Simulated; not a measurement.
# Energy of anatase TiO2 (metastable phase) less that of rutile TiO2, by level of theory

Reference value: 9 ± 1 meV/atom (measured, 298 K, enthalpy difference of bulk phases, surface part removed, our sources range from 9 to 18; as tabulated in Ranade et al. (2002), doi:10.1073/pnas.251534898).

```tsv
level (code)	value (meV/atom)
LDA	?
PBE	?
PBEsol	-21
rVV10	-4
r²SCAN-D4	-8
HSE06	-31
PBE0	-29
```

Task: Some entries are withheld; supply them.

Result: 
- LDA, value (meV/atom): -12
- PBE, value (meV/atom): -33

Differences against the reference: LDA -21 meV/atom, PBE -42 meV/atom, PBEsol -30 meV/atom, rVV10 -13 meV/atom, r²SCAN-D4 -17 meV/atom, HSE06 -40 meV/atom, PBE0 -38 meV/atom.

The levels aren't ranked against this reference (sources at odds).

The reference isn't brought to a static lattice, while the calculations are for one, so the differences are not the levels' errors alone.  Values are at the level's own relaxed cell; PBE0 at the r²SCAN cell. The program's density-functional and Hartree–Fock values are scalar-relativistic unless marked +SOC, with PAW data made under PBE.

Differences are worked out from the printed values.
